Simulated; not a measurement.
TaC (rock salt, Fm-3m), DFT-LDA with PAW potentials, all energies at zero smearing, with the estimated change up to a 700 eV cutoff added, with one set of potentials and settings (totals compare only within such a set). Cell of 2 atoms (1 Ta, 1 C): -9927.738 eV.

```csv
element,reference phase,E (eV/atom)
Ta,"Im-3m, 1 atoms in the cell",-9683.3646
C,"Fd-3m, 2 atoms in the cell",-242.9979
```

Formation energy per atom, worked out: (-9927.738 − 1×(-9683.3646) − 1×(-242.9979))/2 = -0.687 eV/atom (-66 kJ per mol of atoms), at 0 K, without zero-point energy or fitted corrections.

Measured, for comparison: ΔH_f (eV/atom) -0.75 [room temperature; 298 K; as given in Amanda Wang, Ryan Kingsbury, Matthew McDermott et al., Scientific Reports (2021), doi:10.1038/s41598-021-94550-5] against -0.69. The calculation is for a static lattice.

The cell was relaxed with LDA under the symmetry of its start. No spin polarisation was allowed. The references are the lowest solids computed at this level, not always the standard phases. Scalar-relativistic: spin–orbit coupling is off unless named, which matters more the heavier the elements.

Potentials: the earlier of the program's two PAW sets. The files were generated under PBE; for other functionals the program regenerates the frozen cores, and for LDA and PBEsol the local potential too.
